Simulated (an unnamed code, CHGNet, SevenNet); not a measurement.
# Litharge PbO: properties by level of theory

Reference values: lattice constant a 3.975 Å (measured, room temperature, no zero-point or thermal correction, sources range from 3.964 to 3.975; as tabulated in Canepa et al. (2012), arXiv:1204.2842); lattice parameter c 5.023 Å (measured, room temperature, no zero-point or thermal correction, sources range from 4.995 to 5.023; as tabulated in Canepa et al. (2012), arXiv:1204.2842).

```tsv
level (code)	lattice parameter a (Å)	c axis length (Å)
CHGNet 0.3.0 (CHGNet)	4.045	6.375
SevenNet-0 (SevenNet)	4.038	5.600
SevenNet-l3i5 (SevenNet)	4.058	5.347
PBEsol (unnamed code)	3.987	5.087
PBE-D3(BJ) (unnamed code)	4.034	4.994
```

Differences from the reference values (errors of the level alone only where the reference is corrected to a static lattice):

| level | lattice constant a (%) | lattice parameter c (%) |
|---|---|---|
| CHGNet 0.3.0 | +1.76 | +27 |
| SevenNet-0 | +1.58 | +11.5 |
| SevenNet-l3i5 | +2.09 | +6.45 |
| PBEsol | +0.30 | +1.27 |
| PBE-D3(BJ) | +1.48 | -0.58 |

Nearest: lattice constant a, not ranked (reference at room or unstated temperature); lattice parameter c, not ranked (reference at room or unstated temperature).

Machine-learned potentials (CHGNet 0.3.0, SevenNet-0, SevenNet-l3i5) are trained on DFT data, which may include these solids.

Caveats: the cell comes from a level without a dispersion term, which matters for the spacing of layers, chains or molecules (PBEsol); the cell moved over 20 % in volume from its start (CHGNet 0.3.0); a distance in the relaxed structure lies near a switch of the dispersion term, which can move the cell (PBE-D3(BJ)). The unnamed code's density-functional and Hartree–Fock values are scalar-relativistic unless marked +SOC, with PAW data made under PBE.

Differences are worked out from the printed values.

The unnamed code is a first-principles code.
